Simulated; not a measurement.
# Computed properties of Na

Na:
```cif
data_Na
_chemical_formula_sum 'Na1'
_space_group_name_H-M_alt 'P 1'
_space_group_IT_number 1
_cell_length_a 3.51009
_cell_length_b 3.51009
_cell_length_c 3.51009
_cell_angle_alpha 109.471
_cell_angle_beta 109.471
_cell_angle_gamma 109.471
loop_
_space_group_symop_operation_xyz
  'x, y, z'
loop_
_atom_site_label
_atom_site_type_symbol
_atom_site_fract_x
_atom_site_fract_y
_atom_site_fract_z
_atom_site_occupancy
Na1 Na 0.00000 0.00000 0.00000 1
```

Space group Im-3m (No. 229), bcc (W type); conventional cell a = b = c = 4.0531 Å, α = β = γ = 90.00°.

Method: LDA in a plane-wave PAW code. The cell and atoms are relaxed at this level. Other levels are named where they apply.

Cell and energy:

- Volume per atom: 33.29 Å³
- Density: 1.15 g/cm³

Electronic structure:

* **Electronic character**: metallic (no gap)
* **Density of states at the Fermi level**: 0.44 states/eV per atom (mean over ±0.08 eV)

Mechanics:

- Bulk modulus (Birch–Murnaghan fit) = 9.1 GPa
- Pressure derivative B′ = 3.7
- Elastic constants (relaxed ions, GPa) = C11 = 10.2, C12 = 8.6, C44 = 7.0
- Mechanical stability = stable (all eigenvalues of C positive)
- Hill bulk and shear moduli = 9.1 and 3.1 GPa
- Young's modulus = 8.4 GPa
- Poisson's ratio = 0.35
- Debye temperature from the elastic constants = 171 K

Measured values beside these (the calculation is for a static lattice, so differences also hold thermal and zero-point effects unless the basis says static lattice):

| quantity | measured | LDA | basis and source |
|---|---|---|---|
| a (Å) | 4.214 | 4.053 | static lattice; 0 K; static lattice: zero-point anharmonic expansion removed; as given in Daniel Mejia-Rodriguez, S. B. Trickey, Physical review. B. (2018), arXiv:1807.09216 |
| B₀ (GPa) | 7.9 | 9.1 | static lattice; 0 K; 0 K value with the zero-point phonon effect removed; as given in Daniel Mejia-Rodriguez, S. B. Trickey, Physical review. B. (2018), arXiv:1807.09216 |
| C11 (GPa) | 8.2 | 10.2 | temperature not stated; as given in arXiv:1601.06701 |
| C12 (GPa) | 6.7 | 8.6 | temperature not stated; as given in arXiv:1601.06701 |
| C44 (GPa) | 5.5 | 7.0 | temperature not stated; as given in arXiv:1601.06701 |

The LDA relaxation kept the symmetry of its start. As this level gives no gap, shear constants depend on the k-mesh and smearing (Fermi–Dirac, 0.1 eV here).

Potentials: the earlier of the program's two PAW sets. The files were generated under PBE; for other functionals the program regenerates the frozen cores, and for LDA and PBEsol the local potential too.
